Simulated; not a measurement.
## Te2Pt: computed property card

Te2Pt:
```xyz
3
Lattice="4.0534 0.0000 0.0000 -2.0267 3.5104 0.0000 0.0000 0.0000 5.0894" Properties=species:S:1:pos:R:3 pbc="T T T"
Te     0.0000     2.3403     1.3595
Te     2.0267     1.1701     3.7298
Pt     0.0000     0.0000     0.0000
```

Space group P-3m1 (No. 164); conventional cell a = 4.053 Å, b = 4.053 Å, c = 5.089 Å, α = 90.00°, β = 90.00°, γ = 120.00°.

Method: plane-wave PAW PBE+D3(BJ). Geometry: relaxed at this level of theory. Other levels are named where they apply.

### Cell and energy

```yaml
volume_per_atom: 24.14 Å³
density: 10.33 g/cm³
Formation energy from the elements (no fitted shifts): -0.39 eV/atom
```

### Electronic structure

```yaml
electronic_character: metallic (no gap)
Density of states at the Fermi level: 0.44 states/eV per atom (mean over ±0.08 eV)
Gap with spin–orbit coupling: none (metallic)
Z2 indices of the occupied bands with spin–orbit coupling: 1;(000)
```

### Mechanics

```yaml
Bulk modulus (Birch–Murnaghan fit): 63.9 GPa
Pressure derivative B′: 8.5
Elastic constants (relaxed ions, GPa): C11 = 165, C12 = 53.9, C13 = 46.7, C14 = -23.2, C33 = 78.6, C44 = 48.4
mechanical_stability: stable (all eigenvalues of C positive)
hill_bulk_and_shear_moduli: 73.1 and 42.8 GPa
Young's modulus: 107 GPa
Poisson's ratio: 0.26
debye_temperature_from_the_elastic_constants: 233 K
```

### Phonons

```yaml
highest_zone_centre_frequency: 170 cm⁻¹
zone_centre_stability: no imaginary mode at Γ
```

### Charges

```yaml
bader_charges: Te +0.24, Pt -0.48 e
```

Measured values beside these (the calculation is for a static lattice, so differences also hold thermal and zero-point effects unless the basis says static lattice):

```tsv
quantity	measured	PBE+D3(BJ)	basis and source
a (Å)	4.026	4.053	temperature not stated; as given in arXiv:2312.15371
c (Å)	5.221	5.089	temperature not stated; as given in arXiv:2312.15371
```

The PBE+D3(BJ) relaxation kept the symmetry of its start. The run is not spin-polarised. As this level gives no gap, shear constants depend on the k-mesh and smearing (Fermi–Dirac, 0.1 eV here). As this level gives no gap, phonon frequencies hold no LO–TO term and depend on the k-mesh and smearing (Fermi–Dirac, 0.1 eV here). The references are the lowest solids computed at this level, not always the standard phases. Scalar-relativistic: spin–orbit coupling is off unless named, which matters more the heavier the elements.

Potentials: the later of the program's two PAW sets.
